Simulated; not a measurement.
According to the unnamed program at the r²SCAN level (PAW), SrTe in the rock salt structure (Fm-3m) relaxes to a = 6.706 Å. Sr has 6 nearest neighbours from 3.35 Å (octahedral); Te has 6 nearest neighbours from 3.35 Å (octahedral). Against the elements it lies at -2.05 eV/atom, with no fitted shifts.

The Kohn–Sham gap is 2.17 eV (indirect). The valence maximum lies at Γ and the conduction minimum at X (3 equivalent valleys). HSE06 on the same cell gives 2.49 eV. Gap from r²SCAN with spin–orbit coupling: 1.90 eV. The electron mass is 0.26, 0.26, 1.3 mₑ (principal values).

An equation-of-state fit gives a bulk modulus of 34.9 GPa. Bader charges are Sr +1.50, Te -1.50 e.

Measured, for comparison: a (Å) 6.659 [temperature not stated; as given in S. C. Rakesh Roshan, N. Yedukondalu, Rajmohan Muthaiah et al., ACS Applied Energy Materials (2021), arXiv:2110.13857] against 6.706; B₀ (GPa) 39.5 [temperature not stated; as given in S. C. Rakesh Roshan, N. Yedukondalu, Rajmohan Muthaiah et al., ACS Applied Energy Materials (2021), arXiv:2110.13857] against 34.9. The calculation is for a static lattice.

Symmetry was held in the r²SCAN relaxation. The references are the lowest solids computed at this level, not always the standard phases. Scalar-relativistic: spin–orbit coupling is off unless named, which matters more the heavier the elements.

Potentials: the later of the program's two PAW sets.
